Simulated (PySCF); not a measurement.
**formaldehyde (CH2O): electronic excitations**

Wanted: the electronic excitations of formaldehyde (CH2O) (`C=O`), by calculation.

The runs use PySCF 2.14.0, with density-fitted response routines of our own; the level of theory stands in each step. All values are computed, except where a source is named. Atoms are numbered from 0 throughout.

## 1. The molecule as given

4 atoms, charge 0, multiplicity 1; geometry from: GFN2-xTB.

Bonds of the start (Å): C0–O1 1.19, C0–H2 1.10, C0–H3 1.10.

## 2. Ultraviolet spectrum: wB97X-D/def2-SVPD

Job settings and geometry (Å):

```
{"job": {"kind": "uv", "xc": "wB97X-D", "basis": "def2-SVPD", "nstates": 8, "ntriplets": 3}, "charge": 0, "multiplicity": 1}
C      0.003175     0.001019    -0.005928
O      1.176539    -0.209213    -0.014559
H     -0.748437    -0.806190     0.003826
H     -0.421043     1.019157    -0.006192
```

Method: TDDFT wB97X-D/def2-SVPD, vertical, gas phase, core orbitals frozen in the response.

Predict these results of the whole session: lowest singlet (wB97X-D/def2-SVPD); brightest single state of those computed; lowest triplet.

As calculated:

| quantity | value |
| --- | --- |
| lowest singlet (wB97X-D/def2-SVPD) | 4.09 eV (303 nm), f = 0.000 |
| brightest single state of those computed | state 4, 9.26 eV, f = 0.116 |
| lowest triplet | 3.48 eV |

In words: The lowest computed singlet (4.09 eV) lies 0.60 eV from the lowest measured one (3.49 eV): they may be different states (doubly excited ones can't be computed here), or differ by the method's error or as vertical against adiabatic energies. The lowest computed triplet (3.48 eV, vertical) stands against 3.12 eV for the lowest triplet in the measured list; the two are paired by order alone, not by symmetry. The first singlet state (HOMO→LUMO 0.99) lies at 4.09 eV and is dark; of the 8 states computed, the strongest absorption comes from state 4 at 9.26 eV. The lowest triplet lies 0.61 eV below the lowest singlet (triplets in Tamm-Dancoff, singlets in full TDDFT).

**Sources of the measured values.**

Analytical gradients for NEO-TDDFT (2021), arXiv:2105.05191, experiment column reports, for the gas: excitation to 3A(T1) 3.12 eV; excitation to 1A(S1) 3.49 eV.

Loos, Scemama, Blondel, Garniron, Caffarel, Jacquemin (2018), arXiv:1807.02045, literature column reports, for the gas: excitation to 3A 2(n->pi*) 3.5 eV; excitation to 1A 2(n->pi*) 4.07 eV; excitation to 3A 1(pi->pi*) 5.86 eV; excitation to 3B 2(n->3s) 6.83 eV; excitation to 1B 2(n->3s) 7.11 eV; excitation to 3B 2(n->3p) 7.79 eV.

Run time: the TDDFT wB97X-D/def2-SVPD run behind this (4 atoms in its input) took 1.3 s (wall time) on one thread (processor not recorded).
